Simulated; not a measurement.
Task: Pd (fcc (Cu type), space group No. 225) is relaxed with DFT-r²SCAN with PAW potentials. What lattice parameters of the conventional cell result?

Result: a = 3.910 Å.

Measured, for comparison: a (Å) 3.876 [static lattice; 0 K; as given in Daniel Mejia-Rodriguez, S. B. Trickey, Physical review. B. (2018), arXiv:1807.09216] against 3.910. The calculation is for a static lattice.

Space group Fm-3m (fcc (Cu type)). The r²SCAN relaxation kept the symmetry of its start. The run is not spin-polarised.

Potentials: the earlier of the program's two PAW sets. The files were generated under PBE; for other functionals the program regenerates the frozen cores, and for LDA and PBEsol the local potential too.
